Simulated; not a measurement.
Spectroscopic constants of NH, multiplicity 3 (the spin of the measured ground state).

Constants: fifth-degree fit in 1/R to seven points, most abundant isotopes. Runs in def2 and cc sets follow the lowest solution found near the PBE0 minimum.

Cores are frozen in the correlated methods. CBS: X⁻³ extrapolation of the correlation energy, Hartree–Fock from the larger set.

Codes used: the program with Gaussian orbitals.

### Question
What bond length and harmonic frequency does CCSD/def2-QZVPP give, and what D_e (from each atom's lowest state at the same level)?

### Answer
r_e = 1.035 Å, ω_e = 3316 cm⁻¹, D_e = 3.49 eV.

### Question
What bond length and harmonic frequency does CCSD(T)/def2-TZVPP give, and what D_e (from each atom's lowest state at the same level)?

### Answer
r_e = 1.039 Å, ω_e = 3271 cm⁻¹, D_e = 3.45 eV.

### Question
What bond length and harmonic frequency does CCSD(T)/CBS(aug-cc-pVQZ, aug-cc-pV5Z) give?

### Answer
r_e = 1.037 Å, ω_e = 3287 cm⁻¹.

Measured for the ground state: r_e 1.0362 Å [Huber and Herzberg (1979), NIST Chemistry WebBook]. ω_e 3282.7 cm-1, ω_e x_e 79.04 cm-1, B_e 16.668 cm-1, α_e 0.65038 cm-1 [Irikura, J. Phys. Chem. Ref. Data 36, 389 (2007)]. D_0 3.404 ± 0.1 eV [from 0 K enthalpies of formation in NIST CCCBDB]. dipole 1.39 D [compilation of Liu, Meijer and Pérez-Ríos].
